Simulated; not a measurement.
# AlH3 (triplet): one geometry, many settings

What do other methods and options give for AlH3 (triplet) at this geometry, and how long do they take?

Computed with an electronic-structure code, Gaussian basis. Level: the settings change from run to run.

8 further runs of the same task are left out: 3 that didn't finish, 5 set aside as unsound or not needed.

### 1 The geometry

The geometry is a PBE0/def2-TZVP stationary point (not a proven minimum) of the parent state, kept for this charge and spin.

4 atoms, charge 0, spin multiplicity 3.

Atoms are counted from 1 here; the program's logs count them from 0.

Bond lengths: Al1–H2 1.560 Å, Al1–H3 1.560 Å. Angles: H2–Al1–H3 167.6°.

### 2 BCCD(T)/aug-cc-pVDZ

in.yaml reads:

```yaml
crystal:
  periodic: [false, false, false]
  atoms:
    - {symbol: Al, position_ang: [0.000000, 0.057143, 0.000000]}
    - {symbol: H, position_ang: [0.000000, 0.226182, -1.551199]}
    - {symbol: H, position_ang: [0.000000, 0.226189, 1.551197]}
    - {symbol: H, position_ang: [0.000000, -1.982029, 0.000004]}
basis:
  gaussian: {orbitals: aug-cc-pVDZ, point_charges: [{charge: 0.50, position_ang: [2.646, -0.342, 0.828]}]}
magnetization: {spin_polarized: false, initial_magnetization: 2}
hamiltonian: {xc: {name: B3LYP}}
correlation: {method: bccd_t, electrons: outside_noble_gas, diis_vectors: 2}
```

Started as:

```sh
$ dft run in.yaml --threads 1 --pin off --events-out ev --progress --plain --max-ram 2393MiB
```

Output, shortened:

```text
Functional definition: B3LYP
  name "B3LYP"
  cite "Stephens, Devlin, Chabalowski & Frisch, J. Phys. Chem. 98, 11623 (1994) doi:10.1021/j100096a001"
  cite "Becke, Phys. Rev. A 38, 3098 (1988) doi:10.1103/PhysRevA.38.3098"
  cite "Lee, Yang & Parr, Phys. Rev. B 37, 785 (1988) doi:10.1103/PhysRevB.37.785"
  cite "Vosko, Wilk & Nusair, Can. J. Phys. 58, 1200 (1980) doi:10.1139/p80-159"
[...]
522 factors; integrals over basis functions are off by at most 6.4e-4 eV
[...]
mean field -6641.77363326 eV, -244.0806790663 hartree, gradient 3.7e-6 eV, S^2 2.000000; 0 other end points of the search recorded, 0 dependent functions left out
5 core orbitals not correlated: weight in the atoms' cores, before any rotation towards them, 1.000 or more for the frozen orbitals, at most 0.000 for the correlated occupied ones
reference -6625.95233393 eV, -243.4992570402 hartree; 4, 2 occupied and 45, 47 virtual orbitals, 522 factors
second order -1.94296053 eV of doubles, -0.19009714 eV of singles
cycle   1  -2.51946135 eV  change   -3.9e-1 eV  update   5.1e-2
[...]
cycle  13  -2.67231103 eV  change    3.6e-6 eV  update   6.1e-6
perturbative correction -0.05289154 eV, -0.0019437284 hartree
Total energy: -6628.67753650 eV, -243.5994063874 hartree
```

It took 1.9 s on 1 thread of Intel Xeon 6975P-C, shared host.

From the report: correlation -2.7252 eV; largest double amplitude 0.03.

### 3 CISDT/6-31G*

in.yaml reads:

```yaml
crystal:
  periodic: [false, false, false]
  atoms:
    - {symbol: Al, position_ang: [0.000000, 0.057143, 0.000000]}
    - {symbol: H, position_ang: [0.000000, 0.226182, -1.551199]}
    - {symbol: H, position_ang: [0.000000, 0.226189, 1.551197]}
    - {symbol: H, position_ang: [0.000000, -1.982029, 0.000004]}
basis:
  gaussian: {orbitals: "6-31G*"}
magnetization: {spin_polarized: false, initial_magnetization: 2}
correlation: {active_space: {ras: {orbitals: [2, 2, 16], electrons: 6, max_holes: 3, max_particles: 3}, fixed_orbitals: true}}
```

Launched as before.

Output:

```text
Functional definition: HF
  name "HF"
  cite "Fock, Z. Phys. 61, 126 (1930) doi:10.1007/BF01340294"
  parent pbe
  exchange = exact_x
  correlation = 0
261 factors; integrals over basis functions are off by at most 6.3e-4 eV
mean field evaluation 1: about -6623.8703 eV, gradient 8.7e0 eV
mean field evaluation 2: about -6623.8731 eV, gradient 8.7e0 eV
mean field evaluation 4: about -6624.9256 eV, gradient 7.1e-1 eV
mean field evaluation 8: about -6624.9285 eV, gradient 2.7e-4 eV
mean field evaluation 16: about -6624.9167 eV, gradient 4.3e-1 eV
mean field -6624.92847545 eV, -243.4616309350 hartree, gradient 2.0e-6 eV, S^2 2.000000; 2 other end points of the search recorded, 0 dependent functions left out
reference -6624.92847545 eV, -243.4616309350 hartree; 9, 7 occupied and 16, 18 virtual orbitals, 261 factors
state -6626.78612984 eV, -243.5298984746 hartree
Total energy: -6626.78612984 eV, -243.5298984746 hartree
```

Run time: 0.54 s. Hardware: 1 thread of Intel Xeon 6975P-C, shared host.

From the report: 25,744 determinants.

### 4 CCSDT(Q)/B on ROHF/6-31++G**

Edit in.yaml of step 3 so:

```diff
@@ -8,4 +8,4 @@
 basis:
-  gaussian: {orbitals: "6-31G*"}
+  gaussian: {orbitals: "6-31++G**"}
 magnetization: {spin_polarized: false, initial_magnetization: 2}
-correlation: {active_space: {ras: {orbitals: [2, 2, 16], electrons: 6, max_holes: 3, max_particles: 3}, fixed_orbitals: true}}
+correlation: {method: ccsdt_q_b, electrons: outside_noble_gas}
```

The command is unchanged.

Output, shortened:

```text
Functional definition: HF
  name "HF"
  cite "Fock, Z. Phys. 61, 126 (1930) doi:10.1007/BF01340294"
  parent pbe
[...]
665 factors; integrals over basis functions are off by at most 1.8e-7 eV
[...]
mean field -6625.02863581 eV, -243.4653117602 hartree, gradient 2.4e-6 eV, S^2 2.000000; 3 other end points of the search recorded, 0 dependent functions left out
determinant -6625.02863581 eV, -243.4653117602 hartree, with singles and doubles -6627.21289932 eV, -243.5455819639 hartree
determinant -6623.75534168 eV, -243.4185190641 hartree, with singles and doubles -6625.92000537 eV, -243.4980689874 hartree
5 core orbitals not correlated: weight in the atoms' cores, before any rotation towards them, 1.000 or more for the frozen orbitals, at most 0.000 for the correlated occupied ones
reference -6625.02863581 eV, -243.4653117602 hartree; 4, 2 occupied and 32, 34 virtual orbitals, 665 factors
second order -1.61192126 eV of doubles, -0.03344777 eV of singles
cycle   1  -1.99061818 eV  change   -3.4e-1 eV  update   5.6e-2
[...]
cycle  15  -2.22724261 eV  change    2.1e-8 eV  update   3.4e-7
perturbative correction -0.00087952 eV, -0.0000323219 hartree
Total energy: -6627.25675795 eV, -243.5471937386 hartree
```

Run time: 5.5 s. Hardware: 1 thread of Intel Xeon 6975P-C, shared host.

From the report: correlation -2.2281 eV; T1 0.027; largest double amplitude 0.03.

### 5 BCCD(T) on UHF/aug-cc-pVDZ

Edit in.yaml of step 4 so:

```diff
@@ -8,4 +8,5 @@
 basis:
-  gaussian: {orbitals: "6-31++G**"}
-magnetization: {spin_polarized: false, initial_magnetization: 2}
-correlation: {method: ccsdt_q_b, electrons: outside_noble_gas}
+  gaussian: {orbitals: aug-cc-pVDZ}
+magnetization: {spin_polarized: true, initial_magnetization: 2}
+correlation: {method: bccd_t, electrons: outside_noble_gas}
+output: {forces: true}
```

Same command.

Output, shortened:

```text
Functional definition: HF
  name "HF"
  cite "Fock, Z. Phys. 61, 126 (1930) doi:10.1007/BF01340294"
  parent pbe
[...]
522 factors; integrals over basis functions are off by at most 6.3e-4 eV
[...]
mean field -6625.54320288 eV, -243.4842217515 hartree, gradient 1.8e-6 eV, S^2 2.016844; 4 other end points of the search recorded, 0 dependent functions left out
determinant -6625.54320288 eV, -243.4842217515 hartree, with singles and doubles -6628.00140284 eV, -243.5745589335 hartree
determinant -6624.29267190 eV, -243.4382655855 hartree, with singles and doubles -6626.70453036 eV, -243.5268997489 hartree
determinant -6623.48124247 eV, -243.4084461041 hartree, with singles and doubles -6625.97999406 eV, -243.5002735312 hartree
5 core orbitals not correlated: weight in the atoms' cores, before any rotation towards them, 1.000 or more for the frozen orbitals, at most 0.000 for the correlated occupied ones
reference -6625.54320288 eV, -243.4842217515 hartree; 4, 2 occupied and 45, 47 virtual orbitals, 522 factors
second order -1.81568104 eV of doubles, -0.00000000 eV of singles
cycle   1  -2.44420538 eV  change   -9.7e-2 eV  update   1.7e-2
[...]
cycle  13  -2.44995906 eV  change    6.1e-8 eV  update   2.5e-7
perturbative correction -0.05980622 eV, -0.0021978379 hartree
[...]
Total energy: -6628.05296816 eV, -243.5764539241 hartree
Atom 0 at     0.000000     0.057143     0.000000 Å, force     0.000000    -0.086371     0.000000 eV/Å
Atom 1 at     0.000000     0.226182    -1.551199 Å, force     0.000000     0.012160    -0.228264 eV/Å
Atom 2 at     0.000000     0.226189     1.551197 Å, force    -0.000000     0.012161     0.228264 eV/Å
Atom 3 at     0.000000    -1.982029     0.000004 Å, force     0.000000     0.062049    -0.000000 eV/Å
Dipole moment:    -0.000000    -0.148115     0.000000 e Å
```

Run time: 4 s. Hardware: 1 thread of Intel Xeon 6975P-C, shared host; peak memory 0.28 GiB.

From the report: ⟨S²⟩ of the determinant 2.017 (pure triplet: 2.00); correlation -2.5098 eV; largest double amplitude 0.04.

### 6 CCSD(T) on ROHF/aug-cc-pVDZ

Edit in.yaml of step 5 so:

```diff
@@ -8,5 +8,6 @@
 basis:
-  gaussian: {orbitals: aug-cc-pVDZ}
-magnetization: {spin_polarized: true, initial_magnetization: 2}
-correlation: {method: bccd_t, electrons: outside_noble_gas}
+  gaussian: {orbitals: aug-cc-pVDZ, fitting: {mean_field: def2-universal-jkfit}}
+magnetization: {spin_polarized: false, initial_magnetization: 2}
+correlation: {method: ccsd_t, electrons: all}
+accuracy: high
 output: {forces: true}
```

Launched as before.

Output, shortened:

```text
Functional definition: HF
  name "HF"
  cite "Fock, Z. Phys. 61, 126 (1930) doi:10.1007/BF01340294"
  parent pbe
[...]
182 factors; integrals over basis functions are off by at most 5.0e-1 eV
[...]
mean field -6625.47218344 eV, -243.4816118352 hartree, gradient 1.4e-8 eV, S^2 2.000000; 3 other end points of the search recorded, 0 dependent functions left out
determinant -6625.47218344 eV, -243.4816118352 hartree, with singles and doubles -6628.17644430 eV, -243.5809915885 hartree
determinant -6624.20835460 eV, -243.4351669817 hartree, with singles and doubles -6626.86353005 eV, -243.5327428801 hartree
reference -6625.47218344 eV, -243.4816118352 hartree; 9, 7 occupied and 45, 47 virtual orbitals, 182 factors
second order -2.03674822 eV of doubles, -0.03493290 eV of singles
cycle   1  -2.69147478 eV  change   -1.1e-1 eV  update   1.7e-2
[...]
cycle  21  -2.70422072 eV  change    1.2e-9 eV  update   1.7e-9
perturbative correction -0.06443893 eV, -0.0023680868 hartree
[...]
Total energy: -6628.24084309 eV, -243.5833582007 hartree
Atom 0 at     0.000000     0.057143     0.000000 Å, force    -0.000000    -0.127704     0.000000 eV/Å
Atom 1 at     0.000000     0.226182    -1.551199 Å, force     0.000000     0.013532    -0.206528 eV/Å
Atom 2 at     0.000000     0.226189     1.551197 Å, force     0.000000     0.013533     0.206528 eV/Å
Atom 3 at     0.000000    -1.982029     0.000004 Å, force     0.000000     0.100639    -0.000000 eV/Å
Dipole moment:    -0.000000    -0.147871     0.000000 e Å
```

Run time: 12 s. Hardware: 1 thread of Intel Xeon 6975P-C, shared host; peak memory 0.28 GiB.

From the report: correlation -2.7687 eV; T1 0.016; largest double amplitude 0.04.

### 7 All runs side by side

Where basis and cores are those of an earlier UCCSDT(Q)/aug-cc-pVDZ run (-6628.0777 eV), and the state is the same kind, the miss against it is given.

```csv
level,correlated,functions,energy (eV),from UCCSDT(Q) (meV),time
"BCCD(T)/aug-cc-pVDZ (beside a point charge, on B3LYP orbitals)",outside noble gas,54,-6628.6775,,1.9 s
CISDT/6-31G*,valence,25,-6626.7861,,0.54 s
CCSDT(Q)/B on ROHF/6-31++G**,outside noble gas,41,-6627.2568,,5.5 s
BCCD(T) on UHF/aug-cc-pVDZ,outside noble gas,54,-6628.0530,24.8,4 s
CCSD(T) on ROHF/aug-cc-pVDZ,all,54,-6628.2408,,12 s
```

### 8 Outcome

| quantity | value |
| --- | --- |
| runs | 5 |
| quickest | CISDT/6-31G*, 0.54 s |
| slowest | CCSD(T) on ROHF/aug-cc-pVDZ, 12 s |

Total energies in different bases, with other cores or another treatment of relativity can't be set against each other. CCSD(T) on ROHF/aug-cc-pVDZ took 23 times as long as CISDT/6-31G*; the jobs differ in more than the method.
